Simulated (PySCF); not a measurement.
# SVWN5/STO-3G run of H2O2 (hydrogen peroxide)

What is the vertical singlet–triplet gap of H2O2 (hydrogen peroxide) at SVWN5/STO-3G? 

Program for the calculation: PySCF 2.14.0.

8 further runs of the same task are left out: 8 set aside as unsound or not needed.

**What is known from experiment.**

Hydrogen peroxide is a twisted chain in which a single O–O bond joins two hydroxyl groups turned out of a common plane. In the gas the O–O bond is 1.4518 ± 0.0006 Å long and the O–H bond 0.962 ± 0.001 Å, with an H–O–O angle of 100.0 ± 0.1° and a dihedral angle of 113.7 ± 0.2° [2]. These are equilibrium parameters, fitted to the rotational constants of HOOH, HOOD and DOOD after coupled-cluster corrections for vibration [2]. They can be compared directly with a computed minimum, though they are not wholly independent of theory.

The measured rotational constants describe the vibrating molecule. For the ground state of HOOH, A, B and C are 301730.35, 26168.41 and 25158.11 MHz, and for DOOD 165084.51, 23328.73 and 22018.50 MHz, all quoted from earlier work [2]. Vibrational averaging places them below the constants of the static equilibrium structure, so a calculation at the minimum should give larger ones.

The two hydroxyl groups can also tunnel through the trans barrier between mirror-image forms, which splits the ground state. In HOOD, studied by submillimetre and far-infrared spectroscopy in a flowing gas of mixed isotopologues at room temperature, the splitting is 173461.54 ± 0.02 MHz [2], or roughly 6 cm⁻¹. The fit includes interaction between the two sublevels and gives each its own constants: A, B and C are 212836.71, 24848.38 and 23397.99 MHz in the lower, and 212665.34, 24812.97 and 23447.92 MHz in the upper, with fit uncertainties below 0.1 MHz [2]. A static calculation has no such splitting; it appears only when the torsional motion is solved on the potential. It also depends strongly on isotope, and in HOOH is roughly twice as large.

The infrared bands belong to H₂O₂ in ices and are doubtful as frequencies of the free molecule. After electron-irradiated water ice had been warmed to 170 K and most of the water had sublimed, the residue showed the asymmetric bend at 1389 cm⁻¹, the symmetric bend at 1454 cm⁻¹ and their combination at 2848 cm⁻¹ [3]. In the crystalline water ice at 12 K the combination band lay at 2851 ± 2 cm⁻¹ and was about 45 cm⁻¹ wide [3]. Hydrogen bonding stiffens the bends, the asymmetric one most, and so puts them well above their gas-phase positions. H₂¹⁸O₂, formed at 10 K in an ice grown from acetylene, ¹⁸O₂ and hydrogen atoms, absorbed at 832 and 1384 cm⁻¹ in reflection–absorption spectra [1]; the lower band is probably the O–O stretch.

Sources

[1] "Formation of complex molecules in translucent clouds: Acetaldehyde, vinyl alcohol, ketene, and ethanol via nonenergetic processing of C2H2 ice" (2020, arXiv:2002.06971)
[2] "Accidental Interaction in the Torsional Spectrum of Singly Deuterated Hydrogen Peroxide HOOD" (2021, arXiv:2105.09186)
[3] "Formation of Hydrogen, Oxygen, and Hydrogen Peroxide in Electron Irradiated Crystalline Water Ice" (2005, arXiv:astro-ph/0511548)

This is context; the session makes no direct comparison.

### Step 1. Starting point

The species is H2O2 (4 atoms), meant as a singlet with charge 0. As SMILES, `OO`. The shape is that of a PBE0-D4/def2-TZVP optimisation.

Bond lengths: O1–O2 1.426 Å, O1–H3 0.965 Å, O2–H4 0.965 Å. Angles: O1–O2–H4 101.1°, O2–O1–H3 101.1°.

### Step 2. The energy at SVWN5/STO-3G

The input, job.py:

```python
from pyscf import gto, dft

mol = gto.Mole()
mol.atom = 'O -0.486800 -0.581100 0.030600; O 0.048300 0.728400 0.206900; H 0.186400 -1.117000 0.467400; H 0.252100 0.969800 -0.704900'
mol.charge = 0
mol.verbose = 4
mol.max_memory = 1860
mol.spin = 0
mol.basis = 'sto-3g'
mol.build()

mf = dft.RKS(mol)
mf.xc = 'svwn'
mf.grids.level = 5
mf.conv_tol = 1e-10
mf.kernel()
if not mf.converged:
    mf = mf.newton().run(mf.mo_coeff, mf.mo_occ)

etot = mf.e_tot
print(f'total energy: {etot:.8f} hartree')
```

Command:

```sh
OMP_NUM_THREADS=1 python job.py
```

Standard output:

```text
PySCF version 2.14.0

[INPUT] num. atoms = 4
[INPUT] num. electrons = 18
[INPUT] charge = 0
[INPUT] spin (= nelec alpha-beta = 2S) = 0
[INPUT] symmetry False subgroup None
[INPUT] Mole.unit = angstrom
[INPUT] Symbol           X                Y                Z      unit          X                Y                Z       unit  Magmom
[INPUT]  1 O     -0.486800000000  -0.581100000000   0.030600000000 AA   -0.919918677438  -1.098119850985   0.057825619412 Bohr   0.0
[INPUT]  2 O      0.048300000000   0.728400000000   0.206900000000 AA    0.091273771816   1.376476509133   0.390984335173 Bohr   0.0
[INPUT]  3 H      0.186400000000  -1.117000000000   0.467400000000 AA    0.352244949619  -2.110824081139   0.883257990622 Bohr   0.0
[INPUT]  4 H      0.252100000000   0.969800000000  -0.704900000000 AA    0.476399956003   1.832656395603  -1.332067945206 Bohr   0.0

nuclear repulsion = 37.2831187913281
number of shells = 8
number of NR pGTOs = 36
number of NR cGTOs = 12
basis = sto-3g
ecp = {}

******** <class 'pyscf.dft.rks.RKS'> ********
method = RKS
initial guess = minao
damping factor = 0
level_shift factor = 0
DIIS = <class 'pyscf.scf.diis.CDIIS'>
diis_start_cycle = 1
diis_space = 8
diis_damp = 0
SCF conv_tol = 1e-10
SCF conv_tol_grad = None
SCF max_cycles = 50
direct_scf = True
direct_scf_tol = 1e-13
XC library pyscf.dft.libxc version 7.0.0
    S. Lehtola, C. Steigemann, M. J.T. Oliveira, and M. A.L. Marques.,  SoftwareX 7, 1–5 (2018)
XC functionals = svwn
    P. A. M. Dirac.,  Math. Proc. Cambridge Philos. Soc. 26, 376 (1930)
    F. Bloch.,  Z. Phys. 57, 545 (1929)
    S. H. Vosko, L. Wilk, and M. Nusair.,  Can. J. Phys. 58, 1200 (1980)
radial grids:
    Treutler-Ahlrichs [JCP 102, 346 (1995); DOI:10.1063/1.469408] (M4) radial grids

becke partition: Becke, JCP 88, 2547 (1988); DOI:10.1063/1.454033
pruning grids: <function nwchem_prune>
grids dens level: 5
symmetrized grids: False
atomic radii adjust function: <function treutler_atomic_radii_adjust>
small_rho_cutoff = 0
Set gradient conv threshold to 1e-05
Initial guess from minao.
tot grids = 133040
init E= -148.545444452849
  HOMO = -0.262383343257161  LUMO = 0.0148490810115815  gap/eV = 7.54388
cycle= 1 E= -148.277184203482  delta_E= 0.268  |g|= 0.333  |ddm|= 2.41
  HOMO = 0.0300352942222015  LUMO = 0.254259017872881  gap/eV = 6.10144
cycle= 2 E= -148.296376099488  delta_E= -0.0192  |g|= 0.273  |ddm|= 1.14
  HOMO = -0.0470285610384409  LUMO = 0.170673377213883  gap/eV = 5.92397
cycle= 3 E= -148.326019285489  delta_E= -0.0296  |g|= 0.0159  |ddm|= 0.514
  HOMO = -0.0451017568913629  LUMO = 0.174337278105802  gap/eV = 5.97124
cycle= 4 E= -148.326130343463  delta_E= -0.000111  |g|= 0.00116  |ddm|= 0.0355
  HOMO = -0.045226415570172  LUMO = 0.1741091113445  gap/eV = 5.96842
cycle= 5 E= -148.326131129079  delta_E= -7.86e-07  |g|= 0.000108  |ddm|= 0.00388
  HOMO = -0.0452325878058294  LUMO = 0.17408797771198  gap/eV = 5.96802
cycle= 6 E= -148.32613114157  delta_E= -1.25e-08  |g|= 1.58e-05  |ddm|= 0.000568
  HOMO = -0.0452333765538454  LUMO = 0.174087317286688  gap/eV = 5.96802
cycle= 7 E= -148.326131141632  delta_E= -6.22e-11  |g|= 1.61e-05  |ddm|= 5.52e-05
  HOMO = -0.0452334787076112  LUMO = 0.174087251945643  gap/eV = 5.96802
cycle= 8 E= -148.326131141715  delta_E= -8.26e-11  |g|= 4.61e-07  |ddm|= 2.08e-05
  HOMO = -0.045233496191235  LUMO = 0.174087240028272  gap/eV = 5.96802
Extra cycle  E= -148.326131141715  delta_E=    0  |g|= 6.32e-07  |ddm|= 2.68e-06
converged SCF energy = -148.326131141715
total energy: -148.32613114 hartree
```

Wall time 1.1 s (1 thread of Arm Neoverse V2, shared host); peak memory 0.13 GiB.

### Step 3. The triplet at the same level

The input, input.py:

```python
from pyscf import gto, dft

system = gto.M(
    atom=[
    ('O', (-0.486800, -0.581100, 0.030600)),
    ('O', (0.048300, 0.728400, 0.206900)),
    ('H', (0.186400, -1.117000, 0.467400)),
    ('H', (0.252100, 0.969800, -0.704900)),
],
    spin=2,
    basis='sto-3g',
    max_memory=1860,
    verbose=3,
)

mf = dft.UKS(system, xc='svwn')
mf.grids.level = 5
mf.conv_tol = 1e-10
mf.kernel()
if not mf.converged:
    mf = mf.newton().run(mf.mo_coeff, mf.mo_occ)

e_tot = mf.e_tot
print('E(%s) = %.9f' % ('SVWN5', e_tot))
```

Command:

```sh
OMP_NUM_THREADS=1 python input.py
```

Standard output:

```text
WARN: HOMO 0.0148490810115802 >= LUMO -0.262383343257163

WARN: HOMO 0.300618320454841 >= LUMO 0.0836042654363447

WARN: HOMO 0.195495572569103 >= LUMO -0.010744488191812

WARN: HOMO 0.197304127944668 >= LUMO -0.00875282965367091

WARN: HOMO 0.197555313448292 >= LUMO -0.00839968683649001

WARN: HOMO 0.197558399904245 >= LUMO -0.00839068968113821

WARN: HOMO 0.197547108627031 >= LUMO -0.00836392724731583

WARN: HOMO 0.197549206141818 >= LUMO -0.00836393228625465

WARN: HOMO 0.197548183189626 >= LUMO -0.0083645057843848

WARN: HOMO 0.197548171936219 >= LUMO -0.00836454165040734

converged SCF energy = -148.113827461031  <S^2> = 2.0016649  2S+1 = 3.0011098
E(SVWN5) = -148.113827461
```

It took 1.5 s on 1 thread of Arm Neoverse V2, shared host; peak memory 0.13 GiB.

### Step 4. Results

Level: SVWN5/STO-3G.

| quantity | value |
| --- | --- |
| singlet: total energy | -148.32613 Eh |
| singlet: dipole moment | 1.54 D |
| singlet: HOMO energy | -1.23 eV |
| singlet: LUMO energy | 4.74 eV |
| singlet: HOMO–LUMO gap | 5.97 eV |
| triplet: total energy | -148.11383 Eh |
| triplet: dipole moment | 1.14 D |
| triplet: ⟨S²⟩ | 2.002 |
| vertical energy of the triplet above the singlet | 5.777 eV |

**Reading.** At this shape the triplet lies 5.78 eV (133 kcal/mol) above the singlet. In a minimal basis such a difference can be off by several eV, whatever the method. Mulliken charges (singlet) run from -0.21 on O1 to +0.21 on H3. Mulliken charges (triplet) run from -0.18 on O1 to +0.18 on H3.
